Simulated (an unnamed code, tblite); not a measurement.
# The cluster TaTe₂−: which spin state is lowest

Aim: set other spin states of the cluster TaTe₂− against its singlet, on many levels of theory.

Method: as each input shows; program: unnamed code, Gaussian basis.

The runs, in order: triplet, relaxed (GFN1-xTB, GFN2-xTB, PBE0-D4/def2-TZVPD, PBE-D4/def2-TZVPD, r2SCAN-D4/def2-TZVPD, CAM-B3LYP-D4/def2-TZVPD, r2SCANh-D4/def2-TZVPD, BHLYP-D4/def2-TZVPD, BLYP-D4/def2-TZVPD, HSE06-D4/def2-TZVPD, PBE+5HF/def2-TZVPD, PBE+10HF/def2-TZVPD, PBE+15HF/def2-TZVPD, PBE+35HF/def2-TZVPD, PBE+50HF/def2-TZVPD, MP2/def2-TZVPD, RPA/def2-TZVPD); quintet, relaxed (GFN1-xTB, GFN2-xTB, PBE0-D4/def2-TZVPD, PBE-D4/def2-TZVPD, r2SCAN-D4/def2-TZVPD, CAM-B3LYP-D4/def2-TZVPD, r2SCANh-D4/def2-TZVPD, BHLYP-D4/def2-TZVPD, BLYP-D4/def2-TZVPD, HSE06-D4/def2-TZVPD, PBE+5HF/def2-TZVPD, PBE+10HF/def2-TZVPD, PBE+15HF/def2-TZVPD, PBE+35HF/def2-TZVPD, PBE+50HF/def2-TZVPD, MP2/def2-TZVPD, RPA/def2-TZVPD); broken-symmetry singlet, at the geometry of the singlet (PBE0-D4/def2-TZVPD, PBE-D4/def2-TZVPD, r2SCAN-D4/def2-TZVPD); the singlet's energies come from earlier runs.

1 further run of the same task is left out (set aside as unsound or not needed). Runs told in other sessions of the task aren't counted.

## Step 1: The geometry

The singlet was relaxed beforehand with r2SCAN-D4/def2-TZVPD. At that level it is the lowest of the isomers that a small search found.

3 atoms, charge -1, spin multiplicity 1.

Atoms are counted from 1 here; the program's logs count them from 0.

Bond lengths: Ta1–Te2 2.531 Å, Ta1–Te3 2.531 Å. Angles: Te2–Ta1–Te3 119.1°.

Ta, Te take a core potential in the def2 sets. No spin-orbit coupling is included. The ion is computed in the gas phase, without counter-ions or solvent.

## Step 2: Relaxing the triplet

Input file in.yaml:

```yaml
crystal:
  periodic: [false, false, false]
  atoms:
    - {symbol: Ta, position_ang: [0.830704, -0.127574, -0.159863]}
    - {symbol: Te, position_ang: [-0.219931, 2.139686, -0.561199]}
    - {symbol: Te, position_ang: [-0.610773, -2.012112, 0.721062]}
basis:
  gaussian: {orbitals: def2-TZVPD}
total_charge: -1
magnetization: {spin_polarized: true, initial_magnetization: 2}
hamiltonian: {xc: r2scan, dispersion: d4}
scf: {lower_state_search: "off"}
output: {orbitals: {seedname: orbitals}}
relax: {f_tol: 0.02, max_steps: 100}
```

Run with:

```sh
dft run in.yaml --threads 4 --pin off --events-out ev --progress --plain --max-ram 3916MiB
```

The log of the run (excerpt; [...] marks lines left out):

```text
Functional definition: r2SCAN
  name "r2SCAN"
  cite "Furness, Kaplan, Ning, Perdew & Sun, J. Phys. Chem. Lett. 11, 8208 (2020) doi:10.1021/acs.jpclett.0c02405"
  cite "Furness, Kaplan, Ning, Perdew & Sun, J. Phys. Chem. Lett. 11, 9248 (2020) doi:10.1021/acs.jpclett.0c03077"
  parent r2scan
[...]
1264 factors; their error is unknown
[...]
mean field -16147.91247907 eV, -593.4248381575 hartree, gradient 4.8e-6 eV, S^2 2.055334; 0 other end points of the search recorded, 0 dependent functions left out
[...]
reference -16147.91252200 eV, -593.4248397354 hartree; 32, 30 occupied and 129, 131 virtual orbitals, 1264 factors
[...]
relax step   4: F+E_penalty+E_count = -16147.97461564 eV  Δ(F+E_penalty+E_count) = -8.924e-4 eV  max|allowed force component| = 9.129e-3 eV/Å  Δτ_max = 0.0194 Å  (26 SCF iters, accepted)
Total energy: -16147.97465942 eV, -593.4271232433 hartree
Atom 0 at     0.726712    -0.111604    -0.139851 Å, force     0.001655    -0.000254    -0.000318 eV/Å
Atom 1 at    -0.156694     2.251110    -0.608084 Å, force    -0.001675    -0.008875     0.002939 eV/Å
Atom 2 at    -0.570018    -2.139506     0.747935 Å, force     0.000020     0.009129    -0.002621 eV/Å
Dipole moment:     0.488439    -0.075011    -0.093997 e Å
Checks for a lower state left out: stability, starts, cluster_reference, orbital_swaps, neighbouring_geometries, increment
```

It took 16 s on 4 threads of Arm Neoverse V2, shared host.

Step by step:

```csv
step,energy from step 1 (eV),largest force component (eV/Å)
1,0.0000,0.4493
2,-0.0123,0.5609
3,-0.0340,0.0647
4,-0.0349,0.0091
```

Close pairs (by a distance rule), those that changed most:

```csv
bond,before (Å),after (Å),change (Å)
Ta1–Te3,2.531,2.566,+0.035
Ta1–Te2,2.531,2.566,+0.035
```

## Step 3: Triplet, first pass, PBE0-D4/def2-SVP

start.molden holds the orbitals of an earlier run on this state, given as this run's starting guess.

Input file in.yaml:

```yaml
crystal:
  periodic: [false, false, false]
  atoms:
    - {symbol: Ta, position_ang: [0.726712, -0.111604, -0.139851]}
    - {symbol: Te, position_ang: [-0.156694, 2.251110, -0.608084]}
    - {symbol: Te, position_ang: [-0.570018, -2.139506, 0.747935]}
basis:
  gaussian: {orbitals: def2-SVP, initial_orbitals: start.molden}
total_charge: -1
magnetization: {spin_polarized: true, initial_magnetization: 2}
hamiltonian: {xc: pbe0, dispersion: d4}
output: {orbitals: {seedname: orbitals}}
```

Same command.

The log of the run (excerpt; [...] marks lines left out):

```text
Functional definition: PBE0
  name "PBE0"
  cite "Adamo & Barone, J. Chem. Phys. 110, 6158 (1999) doi:10.1063/1.478522"
  cite "Perdew, Burke & Ernzerhof, Phys. Rev. Lett. 77, 3865 (1996) doi:10.1103/PhysRevLett.77.3865"
  parent pbe
[...]
983 factors; integrals over basis functions are off by at most 2.6e-4 eV
[...]
mean field -16140.61979462 eV, -593.1568369472 hartree, gradient 2.0e-6 eV, S^2 2.059481; 4 other end points of the search recorded, 0 dependent functions left out
reference -16140.61981912 eV, -593.1568378476 hartree; 32, 30 occupied and 52, 54 virtual orbitals, 983 factors
Total energy: -16140.74818418 eV, -593.1615551765 hartree
```

Wall time 4.7 s (4 threads of Arm Neoverse V2, shared host).

HOMO -1.27 eV, LUMO 1.18 eV (over both spins); ⟨S²⟩ 2.059 (pure: 2.00).

## Step 4: Triplet, GFN1-xTB

Tight binding, by tblite at 300 K electronic temperature and without a spin-polarisation term:

```python
tblite.interface.Calculator('GFN1-xTB', numbers, positions, charge=-1, uhf=2).singlepoint()
```

Energy -265.6621 eV.

## Step 5: Triplet, GFN2-xTB

Tight binding, by tblite at 300 K electronic temperature and without a spin-polarisation term:

```python
tblite.interface.Calculator('GFN2-xTB', numbers, positions, charge=-1, uhf=2).singlepoint()
```

Energy -226.5009 eV.

## Step 6: Triplet, PBE0-D4/def2-TZVPD

in.yaml: that of step 3 with these lines changed.

```diff
@@ -7,3 +7,3 @@
 basis:
-  gaussian: {orbitals: def2-SVP, initial_orbitals: start.molden}
+  gaussian: {orbitals: def2-TZVPD, initial_orbitals: start.molden}
 total_charge: -1
@@ -11,2 +11,3 @@
 hamiltonian: {xc: pbe0, dispersion: d4}
+scf: {omitted_lower_state_checks: [starts]}
 output: {orbitals: {seedname: orbitals}}
```

The command is unchanged.

The log of the run (excerpt; [...] marks lines left out):

```text
Functional definition: PBE0
  name "PBE0"
  cite "Adamo & Barone, J. Chem. Phys. 110, 6158 (1999) doi:10.1063/1.478522"
  cite "Perdew, Burke & Ernzerhof, Phys. Rev. Lett. 77, 3865 (1996) doi:10.1103/PhysRevLett.77.3865"
  parent pbe
[...]
1389 factors; their error is unknown
[...]
mean field -16141.57966815 eV, -593.1921116487 hartree, gradient 5.4e-6 eV, S^2 2.060054; 0 other end points of the search recorded, 0 dependent functions left out
reference -16141.57970859 eV, -593.1921131351 hartree; 32, 30 occupied and 129, 131 virtual orbitals, 1389 factors
Total energy: -16141.70807365 eV, -593.1968304641 hartree
Checks for a lower state left out: starts
```

Wall time 8 s (4 threads of Arm Neoverse V2, shared host); peak memory 0.83 GiB.

From the report: HOMO -1.47 eV, LUMO 1.04 eV (over both spins); ⟨S²⟩ 2.060 (pure: 2.00).

## Step 7: Triplet, PBE-D4/def2-TZVPD

in.yaml: that of step 6 with these lines changed.

```diff
@@ -10,3 +10,3 @@
 magnetization: {spin_polarized: true, initial_magnetization: 2}
-hamiltonian: {xc: pbe0, dispersion: d4}
+hamiltonian: {xc: pbe, dispersion: d4}
 scf: {omitted_lower_state_checks: [starts]}
```

The command is unchanged.

The log of the run (excerpt; [...] marks lines left out):

```text
Functional definition: PBE
  name "PBE"
  cite "Perdew, Burke & Ernzerhof, Phys. Rev. Lett. 77, 3865 (1996) doi:10.1103/PhysRevLett.77.3865"
  parent pbe
[...]
1264 factors; their error is unknown
[...]
mean field -16141.86831671 eV, -593.2027192879 hartree, gradient 1.2e-6 eV, S^2 2.045585; 0 other end points of the search recorded, 0 dependent functions left out
reference -16141.86836861 eV, -593.2027211952 hartree; 32, 30 occupied and 129, 131 virtual orbitals, 1264 factors
Total energy: -16142.01434523 eV, -593.2080857368 hartree
Checks for a lower state left out: starts
```

Run time: 5.5 s. Hardware: 4 threads of Arm Neoverse V2, shared host.

HOMO -0.21 eV, LUMO 0.25 eV (over both spins); ⟨S²⟩ 2.046 (pure: 2.00).

## Step 8: Triplet, r2SCAN-D4/def2-TZVPD

in.yaml: that of step 7 with these lines changed.

```diff
@@ -10,3 +10,3 @@
 magnetization: {spin_polarized: true, initial_magnetization: 2}
-hamiltonian: {xc: pbe, dispersion: d4}
+hamiltonian: {xc: r2scan, dispersion: d4}
 scf: {omitted_lower_state_checks: [starts]}
```

Launched as before.

The log of the run (excerpt; [...] marks lines left out):

```text
Functional definition: r2SCAN
  name "r2SCAN"
  cite "Furness, Kaplan, Ning, Perdew & Sun, J. Phys. Chem. Lett. 11, 8208 (2020) doi:10.1021/acs.jpclett.0c02405"
  cite "Furness, Kaplan, Ning, Perdew & Sun, J. Phys. Chem. Lett. 11, 9248 (2020) doi:10.1021/acs.jpclett.0c03077"
  parent r2scan
[...]
1264 factors; their error is unknown
[...]
mean field -16147.94788638 eV, -593.4261393524 hartree, gradient 3.6e-6 eV, S^2 2.062420; 0 other end points of the search recorded, 0 dependent functions left out
reference -16147.94793016 eV, -593.4261409611 hartree; 32, 30 occupied and 129, 131 virtual orbitals, 1264 factors
Total energy: -16147.97465942 eV, -593.4271232432 hartree
Checks for a lower state left out: starts
```

Wall time 16 s (4 threads of Arm Neoverse V2, shared host).

From the report: HOMO -0.70 eV, LUMO 0.35 eV (over both spins); ⟨S²⟩ 2.062 (pure: 2.00).

## Step 9: Triplet, CAM-B3LYP-D4/def2-TZVPD

in.yaml: that of step 8 with these lines changed.

```diff
@@ -10,3 +10,3 @@
 magnetization: {spin_polarized: true, initial_magnetization: 2}
-hamiltonian: {xc: r2scan, dispersion: d4}
+hamiltonian: {xc: {name: CAM-B3LYP}, dispersion: d4}
 scf: {omitted_lower_state_checks: [starts]}
```

Launched as before.

The log of the run (excerpt; [...] marks lines left out):

```text
Functional definition: CAM-B3LYP
  name "CAM-B3LYP"
  cite "Yanai, Tew & Handy, Chem. Phys. Lett. 393, 51 (2004) doi:10.1016/j.cplett.2004.06.011"
  cite "Iikura, Tsuneda, Yanai & Hirao, J. Chem. Phys. 115, 3540 (2001) doi:10.1063/1.1383587"
  cite "Becke, Phys. Rev. A 38, 3098 (1988) doi:10.1103/PhysRevA.38.3098"
  cite "Lee, Yang & Parr, Phys. Rev. B 37, 785 (1988) doi:10.1103/PhysRevB.37.785"
[...]
1353 factors; their error is unknown
338 factors; integrals over basis functions are off by at most 4.0e-5 eV
[...]
mean field -16139.36512506 eV, -593.1107286912 hartree, gradient 2.7e-6 eV, S^2 2.033001; 0 other end points of the search recorded, 0 dependent functions left out
reference -16139.36523412 eV, -593.1107326993 hartree; 32, 30 occupied and 129, 131 virtual orbitals, 1353 factors
Total energy: -16139.50753050 eV, -593.1159619948 hartree
Checks for a lower state left out: starts
```

It took 9.5 s on 4 threads of Arm Neoverse V2, shared host; peak memory 0.91 GiB.

Report: HOMO -2.68 eV, LUMO 1.96 eV (over both spins); ⟨S²⟩ 2.033 (pure: 2.00).

## Step 10: Triplet, r2SCANh-D4/def2-TZVPD

in.yaml: that of step 9 with these lines changed.

```diff
@@ -10,3 +10,3 @@
 magnetization: {spin_polarized: true, initial_magnetization: 2}
-hamiltonian: {xc: {name: CAM-B3LYP}, dispersion: d4}
+hamiltonian: {xc: {name: r2SCANh}, dispersion: d4}
 scf: {omitted_lower_state_checks: [starts]}
```

Same command.

The log of the run (excerpt; [...] marks lines left out):

```text
Functional definition: r2SCANh
  name "r2SCANh"
  cite "Bursch, Neugebauer, Ehlert & Grimme, J. Chem. Phys. 156, 134105 (2022) doi:10.1063/5.0086040"
  cite "Furness, Kaplan, Ning, Perdew & Sun, J. Phys. Chem. Lett. 11, 8208 (2020) doi:10.1021/acs.jpclett.0c02405"
  cite "Furness, Kaplan, Ning, Perdew & Sun, J. Phys. Chem. Lett. 11, 9248 (2020) doi:10.1021/acs.jpclett.0c03077"
  parent r2scan
[...]
1264 factors; their error is unknown
[...]
mean field -16146.76464683 eV, -593.3826561010 hartree, gradient 2.2e-6 eV, S^2 2.066805; 0 other end points of the search recorded, 0 dependent functions left out
reference -16146.76468609 eV, -593.3826575435 hartree; 32, 30 occupied and 129, 131 virtual orbitals, 1264 factors
Total energy: -16146.79703993 eV, -593.3838465254 hartree
Checks for a lower state left out: starts
```

Run time: 16 s. Hardware: 4 threads of Arm Neoverse V2, shared host; peak memory 0.89 GiB.

HOMO -1.14 eV, LUMO 0.65 eV (over both spins); ⟨S²⟩ 2.067 (pure: 2.00).

## Step 11: Triplet, BHLYP-D4/def2-TZVPD

in.yaml: that of step 10 with these lines changed.

```diff
@@ -10,3 +10,3 @@
 magnetization: {spin_polarized: true, initial_magnetization: 2}
-hamiltonian: {xc: {name: r2SCANh}, dispersion: d4}
+hamiltonian: {xc: {name: BHLYP}, dispersion: d4}
 scf: {omitted_lower_state_checks: [starts]}
```

Same command.

The log of the run (excerpt; [...] marks lines left out):

```text
Functional definition: BHLYP
  name "BHLYP"
  cite "Becke, J. Chem. Phys. 98, 1372 (1993) doi:10.1063/1.464304"
  cite "Becke, Phys. Rev. A 38, 3098 (1988) doi:10.1103/PhysRevA.38.3098"
  cite "Lee, Yang & Parr, Phys. Rev. B 37, 785 (1988) doi:10.1103/PhysRevB.37.785"
[...]
1545 factors; their error is unknown
[...]
mean field -16134.72625148 eV, -592.9402532315 hartree, gradient 7.0e-6 eV, S^2 2.034494; 0 other end points of the search recorded, 0 dependent functions left out
reference -16134.72640104 eV, -592.9402587280 hartree; 32, 30 occupied and 129, 131 virtual orbitals, 1545 factors
Total energy: -16135.05347084 eV, -592.9522783215 hartree
Checks for a lower state left out: starts
```

Wall time 10 s (4 threads of Arm Neoverse V2, shared host); peak memory 0.87 GiB.

HOMO -2.41 eV, LUMO 1.82 eV (over both spins); ⟨S²⟩ 2.034 (pure: 2.00).

## Step 12: Triplet, BLYP-D4/def2-TZVPD

in.yaml: that of step 11 with these lines changed.

```diff
@@ -10,3 +10,3 @@
 magnetization: {spin_polarized: true, initial_magnetization: 2}
-hamiltonian: {xc: {name: BHLYP}, dispersion: d4}
+hamiltonian: {xc: {name: BLYP}, dispersion: d4}
 scf: {omitted_lower_state_checks: [starts]}
```

Same command.

The log of the run (excerpt; [...] marks lines left out):

```text
Functional definition: BLYP
  name "BLYP"
  cite "Becke, Phys. Rev. A 38, 3098 (1988) doi:10.1103/PhysRevA.38.3098"
  cite "Lee, Yang & Parr, Phys. Rev. B 37, 785 (1988) doi:10.1103/PhysRevB.37.785"
[...]
1264 factors; their error is unknown
[...]
mean field -16138.01695214 eV, -593.0611842503 hartree, gradient 2.7e-6 eV, S^2 2.022298; 0 other end points of the search recorded, 0 dependent functions left out
reference -16138.01723448 eV, -593.0611946262 hartree; 32, 30 occupied and 129, 131 virtual orbitals, 1264 factors
Total energy: -16138.29584573 eV, -593.0714334008 hartree
Checks for a lower state left out: starts
```

Run time: 6 s. Hardware: 4 threads of Arm Neoverse V2, shared host.

From the report: HOMO -0.02 eV, LUMO 0.48 eV (over both spins); ⟨S²⟩ 2.022 (pure: 2.00).

## Step 13: Triplet, HSE06-D4/def2-TZVPD

in.yaml: that of step 12 with these lines changed.

```diff
@@ -10,3 +10,3 @@
 magnetization: {spin_polarized: true, initial_magnetization: 2}
-hamiltonian: {xc: {name: BLYP}, dispersion: d4}
+hamiltonian: {xc: hse06, dispersion: d4}
 scf: {omitted_lower_state_checks: [starts]}
```

Launched as before.

The log of the run (excerpt; [...] marks lines left out):

```text
Functional definition: HSE06
  name "HSE06"
  cite "Heyd, Scuseria & Ernzerhof, J. Chem. Phys. 118, 8207 (2003) doi:10.1063/1.1564060"
  cite "Krukau, Vydrov, Izmaylov & Scuseria, J. Chem. Phys. 125, 224106 (2006) doi:10.1063/1.2404663"
  cite "Heyd & Scuseria, J. Chem. Phys. 120, 7274 (2004) doi:10.1063/1.1668634"
  cite "Ernzerhof & Perdew, J. Chem. Phys. 109, 3313 (1998) doi:10.1063/1.476928"
[...]
1389 factors; their error is unknown
86 factors; integrals over basis functions are off by at most 9.4e-5 eV
[...]
mean field -16141.48289520 eV, -593.1885553084 hartree, gradient 3.4e-6 eV, S^2 2.061547; 0 other end points of the search recorded, 0 dependent functions left out
reference -16141.48294895 eV, -593.1885572838 hartree; 32, 30 occupied and 129, 131 virtual orbitals, 1389 factors
Total energy: -16141.61086605 eV, -593.1932581506 hartree
Checks for a lower state left out: starts
```

Wall time 8.5 s (4 threads of Arm Neoverse V2, shared host); peak memory 0.86 GiB.

From the report: HOMO -1.08 eV, LUMO 0.67 eV (over both spins); ⟨S²⟩ 2.062 (pure: 2.00).

## Step 14: Triplet, PBE+5HF/def2-TZVPD

in.yaml: that of step 13 with these lines changed.

```diff
@@ -10,3 +10,3 @@
 magnetization: {spin_polarized: true, initial_magnetization: 2}
-hamiltonian: {xc: hse06, dispersion: d4}
+hamiltonian: {xc: {text: "exchange = 0.95*pbe_x + 0.05*exact_x\ncorrelation = pbe_c"}}
 scf: {omitted_lower_state_checks: [starts]}
```

Same command.

The log of the run (excerpt; [...] marks lines left out):

```text
Functional definition: unnamed
[...]
1264 factors; their error is unknown
[...]
mean field -16141.79253041 eV, -593.1999341925 hartree, gradient 5.0e-6 eV, S^2 2.048199; 0 other end points of the search recorded, 0 dependent functions left out
reference -16141.79258015 eV, -593.1999360204 hartree; 32, 30 occupied and 129, 131 virtual orbitals, 1264 factors
Total energy: -16141.79258015 eV, -593.1999360204 hartree
Checks for a lower state left out: starts
```

Run time: 7.5 s. Hardware: 4 threads of Arm Neoverse V2, shared host; peak memory 0.8 GiB.

HOMO -0.48 eV, LUMO 0.40 eV (over both spins); ⟨S²⟩ 2.048 (pure: 2.00).

## Step 15: Triplet, PBE+10HF/def2-TZVPD

in.yaml: that of step 14 with these lines changed.

```diff
@@ -10,3 +10,3 @@
 magnetization: {spin_polarized: true, initial_magnetization: 2}
-hamiltonian: {xc: {text: "exchange = 0.95*pbe_x + 0.05*exact_x\ncorrelation = pbe_c"}}
+hamiltonian: {xc: {text: "exchange = 0.90*pbe_x + 0.10*exact_x\ncorrelation = pbe_c"}}
 scf: {omitted_lower_state_checks: [starts]}
```

Same command.

The log of the run (excerpt; [...] marks lines left out):

```text
Functional definition: unnamed
[...]
1264 factors; their error is unknown
[...]
mean field -16141.72591656 eV, -593.1974861787 hartree, gradient 2.9e-6 eV, S^2 2.050965; 0 other end points of the search recorded, 0 dependent functions left out
reference -16141.72596407 eV, -593.1974879249 hartree; 32, 30 occupied and 129, 131 virtual orbitals, 1264 factors
Total energy: -16141.72596407 eV, -593.1974879249 hartree
Checks for a lower state left out: starts
```

Run time: 7.5 s. Hardware: 4 threads of Arm Neoverse V2, shared host; peak memory 0.8 GiB.

Report: HOMO -0.73 eV, LUMO 0.56 eV (over both spins); ⟨S²⟩ 2.051 (pure: 2.00).

## Step 16: Triplet, PBE+15HF/def2-TZVPD

in.yaml: that of step 15 with these lines changed.

```diff
@@ -10,3 +10,3 @@
 magnetization: {spin_polarized: true, initial_magnetization: 2}
-hamiltonian: {xc: {text: "exchange = 0.90*pbe_x + 0.10*exact_x\ncorrelation = pbe_c"}}
+hamiltonian: {xc: {text: "exchange = 0.85*pbe_x + 0.15*exact_x\ncorrelation = pbe_c"}}
 scf: {omitted_lower_state_checks: [starts]}
```

Launched as before.

The log of the run (excerpt; [...] marks lines left out):

```text
Functional definition: unnamed
[...]
1332 factors; their error is unknown
[...]
mean field -16141.66841856 eV, -593.1953731663 hartree, gradient 4.0e-6 eV, S^2 2.053872; 0 other end points of the search recorded, 0 dependent functions left out
reference -16141.66846379 eV, -593.1953748283 hartree; 32, 30 occupied and 129, 131 virtual orbitals, 1332 factors
Total energy: -16141.66846379 eV, -593.1953748283 hartree
Checks for a lower state left out: starts
```

Wall time 8 s (4 threads of Arm Neoverse V2, shared host); peak memory 0.82 GiB.

Report: HOMO -0.99 eV, LUMO 0.72 eV (over both spins); ⟨S²⟩ 2.054 (pure: 2.00).

## Step 17: Triplet, PBE+35HF/def2-TZVPD

in.yaml: that of step 16 with these lines changed.

```diff
@@ -10,3 +10,3 @@
 magnetization: {spin_polarized: true, initial_magnetization: 2}
-hamiltonian: {xc: {text: "exchange = 0.85*pbe_x + 0.15*exact_x\ncorrelation = pbe_c"}}
+hamiltonian: {xc: {text: "exchange = 0.65*pbe_x + 0.35*exact_x\ncorrelation = pbe_c"}}
 scf: {omitted_lower_state_checks: [starts]}
```

The command is unchanged.

The log of the run (excerpt; [...] marks lines left out):

```text
Functional definition: unnamed
[...]
1485 factors; their error is unknown
[...]
mean field -16141.52499106 eV, -593.1901023030 hartree, gradient 4.5e-6 eV, S^2 2.066576; 0 other end points of the search recorded, 0 dependent functions left out
reference -16141.52502653 eV, -593.1901036063 hartree; 32, 30 occupied and 129, 131 virtual orbitals, 1485 factors
Total energy: -16141.52502653 eV, -593.1901036063 hartree
Checks for a lower state left out: starts
```

Run time: 8.5 s. Hardware: 4 threads of Arm Neoverse V2, shared host; peak memory 0.86 GiB.

From the report: HOMO -1.93 eV, LUMO 1.37 eV (over both spins); ⟨S²⟩ 2.067 (pure: 2.00).

## Step 18: Triplet, PBE+50HF/def2-TZVPD

in.yaml: that of step 17 with these lines changed.

```diff
@@ -10,3 +10,3 @@
 magnetization: {spin_polarized: true, initial_magnetization: 2}
-hamiltonian: {xc: {text: "exchange = 0.65*pbe_x + 0.35*exact_x\ncorrelation = pbe_c"}}
+hamiltonian: {xc: {text: "exchange = 0.50*pbe_x + 0.50*exact_x\ncorrelation = pbe_c"}}
 scf: {omitted_lower_state_checks: [starts]}
```

The command is unchanged.

The log of the run (excerpt; [...] marks lines left out):

```text
Functional definition: unnamed
[...]
1545 factors; their error is unknown
[...]
mean field -16141.50405910 eV, -593.1893330676 hartree, gradient 4.8e-6 eV, S^2 2.076485; 0 other end points of the search recorded, 0 dependent functions left out
reference -16141.50408680 eV, -593.1893340855 hartree; 32, 30 occupied and 129, 131 virtual orbitals, 1545 factors
Total energy: -16141.50408680 eV, -593.1893340855 hartree
Checks for a lower state left out: starts
```

Run time: 9.5 s. Hardware: 4 threads of Arm Neoverse V2, shared host; peak memory 0.88 GiB.

Report: HOMO -2.57 eV, LUMO 1.86 eV (over both spins); ⟨S²⟩ 2.076 (pure: 2.00).

(Part 1 of 3 ends here.)
